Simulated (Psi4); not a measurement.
Psi4 input (wB97X-D/6-311+G**):

```
memory 1500 MB

molecule {
1 1
F    -0.02225252    1.11779558   -0.29098290
O     0.18529947   -0.00260891    0.50398691
F    -0.07464433   -1.11750055   -0.28329124
H    -0.61032413    0.01821598    1.13657204
symmetry c1
no_reorient
no_com
}

set {
  basis 6-311+G**
  reference rks
  scf_type pk
  dft_radial_points 99
  dft_spherical_points 590
  e_convergence 1e-8
  d_convergence 1e-7
  maxiter 150
}

e = energy('wb97x-d')
print_out(f'\nFINAL {e:.10f} DIPOLE {variable("CURRENT DIPOLE")[0]:.6f} {variable("CURRENT DIPOLE")[1]:.6f} {variable("CURRENT DIPOLE")[2]:.6f}\n')
```

Output:

```
   => Loading Basis Set <=

    Name: 6-311+G**
    Role: ORBITAL
    Keyword: BASIS
    atoms 1, 3 entry F          line   192 file 6-311pgss.gbs
    atoms 2    entry O          line   171 file 6-311pgss.gbs
    atoms 4    entry H          line    42 file 6-311pgss.gbs

   => WB97X-D: Empirical Dispersion <=

    Chai and Head-Gordon Dispersion Correction
    Chai, J.-D.; Head-Gordon, M. (2010), J. Chem. Phys., 132: 6615-6620

        s6 =       1.000000

         ---------------------------------------------------------
                                   SCF
               by Justin Turney, Rob Parrish, Andy Simmonett
                          and Daniel G. A. Smith
                              RKS Reference
         ---------------------------------------------------------

  ==> Geometry <==

    Molecular point group: c1
    Full point group: C1

    Geometry (in Angstrom), charge = 1, multiplicity = 1:

       Center              X                  Y                   Z               Mass
    ------------   -----------------  -----------------  -----------------  -----------------
         F           -0.022252520000     1.117795580000    -0.290982900000    18.998403162730
         O            0.185299470000    -0.002608910000     0.503986910000    15.994914619570
         F           -0.074644330000    -1.117500550000    -0.283291240000    18.998403162730
         H           -0.610324130000     0.018215980000     1.136572040000     1.007825032230

  Running in c1 symmetry.

  Rotational constants: A =      1.77231  B =      0.34919  C =      0.29988 [cm^-1]
  Rotational constants: A =  53132.63950  B =  10468.31343  C =   8990.21402 [MHz]
  Nuclear repulsion =   83.205481189994572

  Charge       = 1
  Multiplicity = 1
  Electrons    = 26
  Nalpha       = 13
  Nbeta        = 13

  ==> Algorithm <==

  SCF Algorithm Type is PK.
  DIIS enabled.
  MOM disabled.
  Fractional occupation disabled.
  Guess Type is SAD.
  Energy threshold   = 1.00e-08
  Density threshold  = 1.00e-07
  Integral threshold = 1.00e-12

  ==> Primary Basis <==

  Basis Set: 6-311+G**
    Blend: 6-311+G**
    Number of shells: 34
    Number of basis functions: 72
    Number of Cartesian functions: 75
    Spherical Harmonics?: true
    Max angular momentum: 2

  ==> DFT Potential <==

   => LibXC <=

    Version 7.1.2
    S. Lehtola, C. Steigemann, M. J. T. Oliveira, and M. A. L. Marques,  SoftwareX 7, 1–5 (2018) (10.1016/j.softx.2017.11.002)

   => Composite Functional: WB97X-D <=

    wB97X-D Hyb-GGA Exchange-Correlation Functional

    J.-D. Chai and M. Head-Gordon,  Phys. Chem. Chem. Phys. 10, 6615–6620 (2008) (10.1039/B810189B)

    Deriv               =              1
    GGA                 =           TRUE
    Meta                =          FALSE

    Exchange Hybrid     =           TRUE
    MP2 Hybrid          =          FALSE

   => Exchange-Correlation Functionals <=

    1.0000   wB97X-D range-separated functional

   => Exact (HF) Exchange <=

    0.7780            HF,LR [omega = 0.2000]
    0.2220               HF

   => LibXC Density Thresholds  <==

    XC_HYB_GGA_XC_WB97X_D:  1.00E-14

   => Molecular Quadrature <=

    Radial Scheme          =       TREUTLER
    Pruning Scheme         =           NONE
    Nuclear Scheme         =       TREUTLER

    Blocking Scheme        =         OCTREE
    BS radius alpha        =              1
    Pruning alpha          =              1
    Radial Points          =             99
    Spherical Points       =            590
    Total Points           =         228043
    Total Blocks           =           1718
    Max Points             =            256
    Max Functions          =             72
    Weights Tolerance      =       1.00E-15

  ==> Integral Setup <==

  Using in-core PK algorithm.
   Calculation information:
      Number of atoms:                   4
      Number of AO shells:              34
      Number of primitives:             63
      Number of atomic orbitals:        75
      Number of basis functions:        72

      Integral cutoff                 1.00e-12
      Number of threads:                 1

  Performing in-core PK
  Using 10363518 doubles for integral storage.
  We computed 170591 shell quartets total.
  Whereas there are 177310 unique shell quartets.

  Computing range-separated integrals for PK
  We computed 170591 wK shell quartets total.
  Whereas there are 177310 wK unique shell quartets.

  ==> DiskJK: Disk-Based J/K Matrices <==

    J tasked:                  Yes
    K tasked:                  Yes
    wK tasked:                 Yes
    Omega:               2.000E-01
    Schwarz Cutoff:          1E-12


  Cached 100.0% of DFT collocation blocks in 0.401 [GiB].

  Minimum eigenvalue in the overlap matrix is 5.6958379080E-04.
  Reciprocal condition number of the overlap matrix is 9.0596941317E-05.
    Using symmetric orthogonalization.

  ==> Pre-Iterations <==

  SCF Guess: Superposition of Atomic Densities via on-the-fly atomic UHF (no occupation information).

   -------------------------
    Irrep   Nso     Nmo
   -------------------------
     A         72      72
   -------------------------
    Total      72      72
   -------------------------

  ==> Iterations <==

                        Total Energy        Delta E     RMS |[F,P]|

   @RKS iter SAD:  -274.95342893063082   -2.74953e+02   0.00000e+00
   @RKS iter   1:  -274.71434166312292    2.39087e-01   7.78880e-03 DIIS/ADIIS
   @RKS iter   2:  -274.63528875406325    7.90529e-02   1.14982e-02 DIIS/ADIIS
   @RKS iter   3:  -274.83259413577008   -1.97305e-01   1.43128e-03 DIIS/ADIIS
   @RKS iter   4:  -274.83501107166609   -2.41694e-03   3.98179e-04 DIIS/ADIIS
   @RKS iter   5:  -274.83525648355726   -2.45412e-04   8.05097e-05 DIIS
   @RKS iter   6:  -274.83527131329481   -1.48297e-05   1.32301e-05 DIIS
   @RKS iter   7:  -274.83527288003916   -1.56674e-06   3.98304e-06 DIIS
   @RKS iter   8:  -274.83527304406755   -1.64028e-07   6.03951e-07 DIIS
   @RKS iter   9:  -274.83527304751010   -3.44255e-09   1.05925e-07 DIIS
   @RKS iter  10:  -274.83527304758024   -7.01448e-11   2.41243e-08 DIIS
  Energy and wave function converged.

  ==> Post-Iterations <==

   Electrons on quadrature grid:
      Ntotal   =   25.9999998927 ; deviation = -1.073e-07

    Orbital Energies [Eh]
    ---------------------

    Doubly Occupied:

       1A    -25.243235     2A    -25.243234     3A    -19.897052
       4A     -1.836164     5A     -1.688407     6A     -1.461847
       7A     -1.114060     8A     -1.074042     9A     -1.021656
      10A     -0.885952    11A     -0.885104    12A     -0.865953
      13A     -0.826242

    Virtual:

      14A     -0.379681    15A     -0.342331    16A     -0.201291
      17A     -0.031480    18A     -0.020814    19A     -0.017785
      20A      0.041932    21A      0.091787    22A      0.099658
      23A      0.112649    24A      0.115206    25A      0.185319
      26A      0.203622    27A      0.204981    28A      0.287655
      29A      0.295659    30A      0.689014    31A      0.697587
      32A      0.710258    33A      0.935424    34A      0.948084
      35A      1.023054    36A      1.082355    37A      1.108758
      38A      1.174895    39A      1.189552    40A      1.270277
      41A      1.336346    42A      1.591088    43A      1.673757
      44A      1.855945    45A      2.175867    46A      2.375223
      47A      2.384722    48A      2.552366    49A      2.570981
      50A      3.285838    51A      3.489699    52A      3.494869
      53A      3.497070    54A      3.507500    55A      3.509019
      56A      3.567206    57A      3.664458    58A      3.686997
      59A      3.861908    60A      3.910914    61A      4.718716
      62A      4.960997    63A      4.980231    64A      5.967870
      65A      6.009195    66A      6.020419    67A      6.078993
      68A      6.133396    69A      6.299751    70A     49.366810
      71A     66.492756    72A     66.526883

    Final Occupation by Irrep:
              A
    DOCC [    13 ]
    NA   [    13 ]
    NB   [    13 ]

  @RKS Final Energy:  -274.83527304758024

   => Energetics <=

    Nuclear Repulsion Energy =             83.2054811899945719
    One-Electron Energy =                -537.7609434780929405
    Two-Electron Energy =                 200.5066809610013081
    DFT Exchange-Correlation Energy =     -20.7863255029411640
    Empirical Dispersion Energy =          -0.0001662175420370
    VV10 Nonlocal Energy =                  0.0000000000000000
    Total Energy =                       -274.8352730475802446

Computation Completed

Properties will be evaluated at   0.000000,   0.000000,   0.000000 [a0]

Properties computed using the SCF density matrix

 Multipole Moments:

 ------------------------------------------------------------------------------------
     Multipole            Electronic (a.u.)      Nuclear  (a.u.)        Total (a.u.)
 ------------------------------------------------------------------------------------

 L = 1.  Multiply by 2.5417464519 to convert [e a0] to [Debye]
 Dipole X            :         -0.5586728           -0.0000000           -0.5586729
 Dipole Y            :          0.0169271           -0.0000001            0.0169270
 Dipole Z            :          1.1138167            0.0000001            1.1138168
 Magnitude           :                                                    1.2461901

 ------------------------------------------------------------------------------------

FINAL -274.8352730476 DIPOLE -0.558673 0.016927 1.113817

*** Psi4 exiting successfully. Buy a developer a beer!
```

The dipole moment of an ion depends on the origin.
